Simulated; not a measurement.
NbCd₃: computed properties

Method: DFT PBEsol, scalar-relativistic, plane waves, PAW.

Plane waves to 420 eV, a k mesh through Γ of 10×10×10 on the computed 4-atom cell and Gaussian smearing (0.10 eV); no spin polarisation.

The structure is relaxed at this level of theory with its symmetry kept. Whether it is the stable form of this composition wasn't checked.

The structure is cubic, space group Pm-3m (No. 221). The conventional cell has a = 4.231 Å, b = 4.231 Å, c = 4.231 Å, α = 90.00°, β = 90.00°, γ = 90.00°. Nb (site symmetry m-3m) is surrounded by 12 Cd at 2.99 Å. Around Cd (site symmetry 4/mmm) lie 4 Nb at 2.99 Å and 8 Cd at 2.99 Å.

```
Volume per atom                                                   : 18.94 Å³
Formation energy from the elements' standard states (uncorrected) : +0.094 eV/atom
Kohn–Sham band gap                                                : none (metal)
Density of states at the Fermi level                              : 1.61 states/eV per cell
Löwdin character within 0.5 eV of the Fermi level                 : Nb 4d 81 %, unprojected 15 %
Bulk modulus                                                      : 111 GPa
Its pressure derivative                                           : 5.0
Bader charges (e)                                                 : Nb (1 in the cell) 0.72, Cd (3 in the cell) -0.24
```

Timing: 8 of the runs behind this took 1 to 38 s of wall time each (median 7.4 s), on 1 to 4 threads of AMD EPYC 9R45 (Zen 5) or Arm Neoverse V2 (where recorded). Of these: PBEsol single point (5 runs), 7 to 38 s each on one thread; PBEsol cell relaxation, 15 s on one thread. The times give a sense of scale, and aren't a controlled comparison. Some hosts were shared, and the program was a development build.
